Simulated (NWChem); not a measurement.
# ClF (chlorine monofluoride) at HF/cc-pVTZ

What is the vertical singlet–triplet gap of ClF (chlorine monofluoride) at HF/cc-pVTZ? 

Program for the calculation: NWChem 7.3.0.

4 further runs of the same task are left out: 2 that didn't finish, 2 set aside as unsound or not needed.

**The experiment to reproduce.**

NIST CCCBDB quotes, for the gas: dipole moment 0.88 D.

The runs below are set against these values where they give the same quantity.

### Step 1. Starting point

The species is ClF (2 atoms), meant as a singlet with charge 0. As SMILES, `FCl`. The shape is that of a PBE0-D4/def2-TZVP optimisation.

Bond lengths: F1–Cl2 1.620 Å.

### Step 2. Energy and forces at HF/cc-pVTZ

clf.nw

```
start clf
memory stack 880 mb heap 220 mb global 1100 mb
geometry units atomic noautosym nocenter noautoz
  F   0.00000000  0.00000000  0.05912953
  Cl  0.00000000  0.00000000  3.11986224
end
basis spherical bse
  * library cc-pVTZ
end
scf
  thresh 1e-08
  maxiter 80
  print medium
end
task scf gradient
```

The run is started by

```sh
$ nwchem clf.nw > clf.out
```

Standard output:

```text
[...]
  functions       =    64
[...]
  wavefunction    = RHF
[...]
         Total SCF energy =   -558.901315806764
      One-electron energy =   -873.438122775029
      Two-electron energy =    264.548776487812
 Nuclear repulsion energy =     49.988030480453
        Time for solution =     15.3s
[...]
                         RHF ENERGY GRADIENTS
    atom               coordinates                        gradient
                 x          y          z           x          y          z
   1 F       0.000000   0.000000   0.059130   -0.000000   0.000000  -0.020377
   2 Cl      0.000000   0.000000   3.119862    0.000000  -0.000000   0.020377
[...]
```

It took 23 s on 1 thread of Intel Xeon Platinum 8375C at 2.90GHz (Ice Lake), shared host; peak memory 0.1 GiB.

### Step 3. The triplet: a single-point energy at UHF/cc-pVTZ

clf.nw

```
start clf
title "ClF hf"
memory total 2200 mb
charge 0
geometry noautosym nocenter noautoz
 F      0.000000     0.000000     0.031290
 Cl     0.000000     0.000000     1.650960
end
basis spherical bse
 * library cc-pVTZ
end
scf
 triplet
 uhf
 thresh 1e-08
 maxiter 80
 noprint "final vectors analysis"
end
task scf energy
```

The run is started by

```sh
$ nwchem clf.nw > clf.out
```

Standard output:

```text
[...]
  functions       =    64
[...]
  wavefunction    = UHF
[...]
         Total SCF energy =   -558.790006661186
      One electron energy =   -873.498955150347
      Two electron energy =    264.720914447070
 Nuclear repulsion energy =     49.988034042091
                       Sz =      1.0000
                 Sz(Sz+1) =      2.0000
                      S^2 =      2.0225
[...]
```

It took 45 s on 1 thread of Intel Xeon Platinum 8375C at 2.90GHz (Ice Lake), shared host; peak memory 0.1 GiB.

### Step 4. What came out

Level: HF/cc-pVTZ.

```
                                        quantity          value
                           singlet: total energy  -558.90132 Eh
                          singlet: dipole moment         1.18 D
                            singlet: HOMO energy      -13.34 eV
                            singlet: LUMO energy        1.89 eV
                          singlet: HOMO–LUMO gap       15.23 eV
               singlet: largest force on an atom     1.048 eV/Å
                           triplet: total energy  -558.79001 Eh
                          triplet: dipole moment         1.56 D
                                   triplet: ⟨S²⟩          2.022
vertical energy of the triplet above the singlet       3.029 eV
```

**Reading.** At this shape the triplet lies 3.03 eV (292 kJ/mol) above the singlet. The largest force (singlet) is 1.05 eV/Å: the shape isn't a stationary point for this species at this level. At HF/cc-pVTZ: Experiment gives 0.88 D for the dipole moment (NIST CCCBDB), so the computed value is 0.30 D (34 %) too high.
